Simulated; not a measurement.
With plane-wave PAW PBE, BaTiO3 in the tetragonal phase (P4mm; Ba on 1b, Ti on 1a, O on 2c, O on 1a) relaxes to a = 3.985 Å, c = 4.206 Å. Against the elements it lies at -3.08 eV/atom, with no fitted shifts.

It is gapped at this level: 1.85 eV (indirect). The valence maximum lies at A and the conduction minimum at Γ. Gap from PBE with spin–orbit coupling: 1.85 eV. The electron mass is 0.45, 0.45, 9.3 mₑ (principal values). The hole mass is 0.87, 0.87, 27 mₑ (principal values).

An equation-of-state fit gives a bulk modulus of 786 kbar.

Measured, for comparison: gap (eV) 3.26 [optical gap; temperature not stated; as given in Jiangang He, Cesare Franchini, Journal of Physics Condensed Matter (2017), arXiv:1706.08159] against 1.85 (1.85 with spin–orbit coupling). The calculation is for a static lattice.

The PBE relaxation kept the symmetry of its start. No spin polarisation was allowed. The references are the lowest solids computed at this level, not always the standard phases (solids in place of the gases). Spin–orbit coupling is left out wherever it is not named.

Potentials: the earlier of the program's two PAW sets.
